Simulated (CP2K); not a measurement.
# A workflow on C5H10O (pentanal)

Wanted: a structure relaxation (RM1), then the harmonic vibrations of C5H10O (pentanal). 

The results are computed with CP2K 2026.2.

4 further runs of the same task are left out: 4 that didn't finish.

**Experimental background.**

CRC Handbook of Chemistry and Physics quotes, for the gas at 298.15 K: heat of formation -54.6 kcal/mol.

The runs below are set against these values where they give the same quantity.

## 1. The system as given

The species is C5H10O (16 atoms), meant as a singlet with charge 0. SMILES: `CCCCC=O`. All atoms were displaced at random from a relaxed shape. The run starts from this shape.

Bond lengths: C1–C2 1.546 Å, C2–C3 1.504 Å, C3–C4 1.537 Å, C4–C5 1.468 Å, C5–O6 1.268 Å, C1–H7 1.089 Å, C1–H8 1.067 Å, C1–H9 1.131 Å, C2–H10 1.142 Å, C2–H11 1.015 Å, C3–H12 1.057 Å, C3–H13 1.055 Å, C4–H14 1.076 Å, C4–H15 1.126 Å, C5–H16 1.128 Å. Some angles: C1–C2–C3 112.9°, C2–C3–C4 113.1°, C3–C4–C5 116.9°, C4–C5–O6 127.4°, C1–C2–H10 110.4°, C1–C2–H11 106.9°, C3–C2–H10 109.5°, C3–C2–H11 108.6°, C2–C1–H7 111.1°, C2–C1–H8 111.2°.

## 2. A structure relaxation at RM1 (run 1)

Contents of molecule.xyz:

```xyz
16

C     -1.113608    -0.339100     1.572900
C      0.280702     0.185921     1.160646
C      0.869700    -0.566410    -0.001201
C      0.146266    -0.287084    -1.328731
C      0.231525     1.080729    -1.855744
O      0.967598     2.022990    -1.434294
H     -1.108458    -1.423379     1.677431
H     -1.450094     0.123808     2.473888
H     -1.855029    -0.128214     0.744869
H      0.227459     1.298419     0.906444
H      0.889916     0.068994     1.963635
H      0.929077    -1.606954     0.175912
H      1.850958    -0.200837    -0.132930
H      0.472630    -0.975144    -2.088488
H     -0.948555    -0.529480    -1.226032
H     -0.387644     1.272935    -2.778415
```

Contents of qs.inp:

```
&GLOBAL
   PROJECT qs
   RUN_TYPE GEO_OPT
   PRINT_LEVEL LOW
&END

&FORCE_EVAL
   METHOD QS
   &DFT
      CHARGE 0
      MULTIPLICITY 1
      ! Quickstep
      &QS
         METHOD RM1
         EPS_DEFAULT 1.0E-10
         &SE
            &COULOMB
               CUTOFF [angstrom] 50
               RC_RANGE [angstrom] 0
            &END
            &EXCHANGE
               CUTOFF [angstrom] 50
               RC_RANGE [angstrom] 0
            &END
         &END
      &END
      &POISSON
         PERIODIC NONE
         POISSON_SOLVER ANALYTIC
      &END
      &SCF
         SCF_GUESS ATOMIC
         EPS_SCF 1.0E-07
         MAX_SCF 100
         ADDED_MOS 2
         &DIAGONALIZATION
            ALGORITHM STANDARD
         &END
         &MIXING
            METHOD DIRECT_P_MIXING
            ALPHA 0.4
         &END
      &END
      ! extra output
      &PRINT
         &MOMENTS
            PERIODIC F
            REFERENCE COM
            MAX_MOMENT 1
         &END
         &MULLIKEN OFF
         &END
         &HIRSHFELD OFF
         &END
      &END
   &END
   ! atoms, cell and kinds
   &SUBSYS
      ! box in angstrom
      &CELL
         ABC [angstrom] 11.7 11.6 13.3
         PERIODIC NONE
      &END
      &TOPOLOGY
         COORD_FILE_NAME molecule.xyz
         COORD_FILE_FORMAT XYZ
         &CENTER_COORDINATES
         &END
      &END
   &END
&END

&MOTION
   &GEO_OPT
      OPTIMIZER LBFGS
      MAX_ITER 100
      MAX_FORCE 1.0E-04
      RMS_FORCE 6.7E-05
   &END
   ! extra output
   &PRINT
      &TRAJECTORY
         &EACH
            GEO_OPT 1
         &END
      &END
      &FORCES ON
         &EACH
            GEO_OPT 1
         &END
      &END
      &RESTART OFF
      &END
      &RESTART_HISTORY OFF
      &END
   &END
&END
```

The run is started by

```console
$ OMP_NUM_THREADS=1 cp2k.psmp -i qs.inp > qs.out 2>&1
```

The log of the run:

```text
CP2K| version string:                                       CP2K version 2026.2
[...]
 GLOBAL| Method name                                                        CP2K
[...]
 GLOBAL| Run type                                                        GEO_OPT
[...]
                             - Atoms:                                         16
[...]
                             - Spherical basis functions:                     34
[...]
 Number of electrons:                                                         36
[...]
     1 P_Mix/Diag. 0.40E+00    0.0     0.84436343       -29.3804867155 -2.94E+01
[...]
  *** SCF run converged in    25 steps ***
[...]
 ENERGY| Total FORCE_EVAL ( QS ) energy [hartree]            -39.871984586600284
[...]
 OPT| Step number                                                              1
[...]
 OPT| Total energy [hartree]                                      -39.8873978461
[...]
 OPT| Step number                                                             80
[...]
 OPT| Total energy [hartree]                                      -39.8943505143
[...]
 OPT| Step number                                                             81
[...]
 OPT| Total energy [hartree]                                      -39.8943507101
[...]
 ***                    GEOMETRY OPTIMIZATION COMPLETED                      ***
[...]
    14 DIIS/Diag.  0.44E-07    0.0     0.00000008       -39.8943507101 -2.63E-13
  *** SCF run converged in    14 steps ***
  Core-core repulsion energy [eV]:                           3252.27607821374158
  Core Hamiltonian energy [eV]:                             -1694.17726280566671
  Two-electron integral energy [eV]:                        -5287.35861257746365
  Electronic energy [eV]:                                   -4337.85656909439876
  Total energy [eV]:                                        -1085.58049088065718
  Atomic reference energy [eV]:                              1083.21258796718121
  Heat of formation [kcal/mol]:                               -54.60514272386177
[...]
 SE_DIPOLE| Moment [Debye]          1.68800371       1.69201995       0.40796481
 SE_DIPOLE| Derivative [a.u.]       0.00000000       0.00000000       0.00000000
 ENERGY| Total FORCE_EVAL ( QS ) energy [hartree]            -39.894350710101719
[...]
```

It took 3.9 s on 1 thread of Intel Xeon 6975P-C (Granite Rapids), shared host; peak memory 0.18 GiB.

Steps, from the record of the run:

| step | energy from the first frame kept (eV) | largest force (eV/Å) |
| --- | --- | --- |
| 1 | 0.0000 | 2.3878 |
| 5 | -0.1666 | 0.3388 |
| 9 | -0.1790 | 0.2245 |
| 13 | -0.1807 | 0.0521 |
| 17 | -0.1821 | 0.0251 |
| 21 | -0.1826 | 0.0290 |
| 25 | -0.1838 | 0.1322 |
| 29 | -0.1845 | 0.0307 |
| 33 | -0.1857 | 0.1220 |
| 37 | -0.1866 | 0.1291 |
| 41 | -0.1874 | 0.0937 |
| 45 | -0.1876 | 0.0241 |
| 49 | -0.1878 | 0.0367 |
| 53 | -0.1880 | 0.0453 |
| 57 | -0.1884 | 0.0504 |
| 61 | -0.1887 | 0.0988 |
| 65 | -0.1889 | 0.0110 |
| 69 | -0.1890 | 0.0095 |
| 73 | -0.1891 | 0.0163 |
| 77 | -0.1892 | 0.0085 |
| 81 | -0.1892 | 0.0058 |
| 82 | -0.1892 | 0.0058 |

After the run. Bond lengths: C1–C2 1.519 Å, C2–C3 1.526 Å, C3–C4 1.523 Å, C4–C5 1.507 Å, C5–O6 1.215 Å, C1–H7 1.100 Å, C1–H8 1.100 Å, C1–H9 1.099 Å, C2–H10 1.110 Å, C2–H11 1.112 Å, C3–H12 1.111 Å, C3–H13 1.112 Å, C4–H14 1.112 Å, C4–H15 1.110 Å, C5–H16 1.107 Å. Some angles: C1–C2–C3 112.2°, C2–C3–C4 112.3°, C3–C4–C5 112.7°, C4–C5–O6 122.8°, C1–C2–H10 110.4°, C1–C2–H11 109.5°, C3–C2–H10 110.9°, C3–C2–H11 109.3°, C2–C1–H7 112.4°, C2–C1–H8 111.7°.

## 3. The harmonic vibrations at RM1 (run 2)

Contents of molecule.xyz:

```xyz
16

C      4.734386     5.259590     8.319545
C      6.092025     5.816900     7.925802
C      6.720741     5.043961     6.770185
C      5.990040     5.275233     5.453956
C      6.083589     6.701869     4.978747
O      7.007810     7.433574     5.271255
H      4.769479     4.181444     8.532713
H      4.343509     5.744811     9.226438
H      3.971250     5.405885     7.542526
H      6.011889     6.896963     7.681771
H      6.774944     5.786584     8.802811
H      6.744707     3.957303     6.999764
H      7.789489     5.329938     6.661220
H      6.411694     4.626181     4.654884
H      4.927045     4.965065     5.525569
H      5.262413     7.043606     4.318923
```

Contents of mol.inp:

```
&GLOBAL
  PROJECT_NAME mol
  RUN_TYPE VIBRATIONAL_ANALYSIS
  PRINT_LEVEL LOW
&END
&FORCE_EVAL
  METHOD QS
  &DFT
    CHARGE 0
    MULTIPLICITY 1
    &QS
      METHOD RM1
      EPS_DEFAULT 1.0E-10
      &SE
        &COULOMB
          CUTOFF [angstrom] 50
          RC_RANGE [angstrom] 0
        &END
        &EXCHANGE
          CUTOFF [angstrom] 50
          RC_RANGE [angstrom] 0
        &END
      &END
    &END
    # no periodic images
    &POISSON
      PERIODIC NONE
      POISSON_SOLVER ANALYTIC
    &END
    &SCF
      SCF_GUESS ATOMIC
      EPS_SCF 1.0E-08
      MAX_SCF 100
      ADDED_MOS 2
      &DIAGONALIZATION
        ALGORITHM STANDARD
      &END
      &MIXING
        METHOD DIRECT_P_MIXING
        ALPHA 0.4
      &END
    &END
    &PRINT
      &MOMENTS
        PERIODIC F
        REFERENCE COM
        MAX_MOMENT 1
      &END
      &MULLIKEN OFF
      &END
      &HIRSHFELD OFF
      &END
    &END
  &END
  &SUBSYS
    # box in angstrom
    &CELL
      ABC [angstrom] 11.8 11.5 12.9
      PERIODIC NONE
    &END
    &TOPOLOGY
      COORD_FILE_NAME molecule.xyz
      COORD_FILE_FORMAT XYZ
      &CENTER_COORDINATES
      &END
    &END
  &END
&END
&VIBRATIONAL_ANALYSIS
  DX 0.01
  INTENSITIES T
  NPROC_REP 1
  &PRINT
    &PROGRAM_RUN_INFO ON
    &END
  &END
&END
```

The run is started by

```console
$ OMP_NUM_THREADS=1 cp2k.psmp -i mol.inp -o mol.out
```

The log of the run:

```text
CP2K| version string:                                       CP2K version 2026.2
[...]
 GLOBAL| Method name                                                        CP2K
[...]
 GLOBAL| Run type                                           VIBRATIONAL_ANALYSIS
[...]
                             - Atoms:                                         16
[...]
                             - Spherical basis functions:                     34
[...]
  Dipole moment [Debye]
    X=    1.68847699 Y=    1.69075977 Z=    0.40718740     Total=     2.42392754
 VIB| REPLICA Nr.    1- Energy and Forces for particle:    1  coordinate: X - DX
[...]
 VIB|Frequency (cm^-1)  3.0338332352E+01    4.8359693379E+01    1.2463430383E+02
 VIB|IR int (KM/Mole)   3.0677094262E+00    8.7623388351E+00    7.0754987430E-02
[...]
 VIB|Frequency (cm^-1)  2.9924285288E+03    2.9963999195E+03    2.9981235884E+03
 VIB|IR int (KM/Mole)   1.9027258698E+00    3.9583599459E-01    6.2298488852E+00
[...]
 VIB|Frequency (cm^-1)  3.0233380419E+03    3.0280247303E+03    3.0858390186E+03
 VIB|IR int (KM/Mole)   1.0620056206E-01    8.3583429530E-02    8.4892658647E-02
[...]
```

Wall time 5.1 s (1 thread of Intel Xeon 6975P-C (Granite Rapids), shared host); peak memory 0.19 GiB.

## 4. Results

```
                               quantity           value
    run 1, RM1: total energy at the end    -39.89435 Eh
              run 1, RM1: dipole moment          2.42 D
          run 1, RM1: heat of formation  -54.6 kcal/mol
 run 2, RM1: lowest harmonic wavenumber         30 cm⁻¹
run 2, RM1: highest harmonic wavenumber       3086 cm⁻¹
          run 2, RM1: zero-point energy    362.6 kJ/mol
```

**Reading.** The optimisation (run 1, RM1) took 81 steps. The measured heat of formation at 298 K is -54.6 kcal/mol (CRC Handbook of Chemistry and Physics); the method is off by -0.0 kcal/mol. All 42 modes (run 2, RM1) are real, so the shape is a minimum at this level.
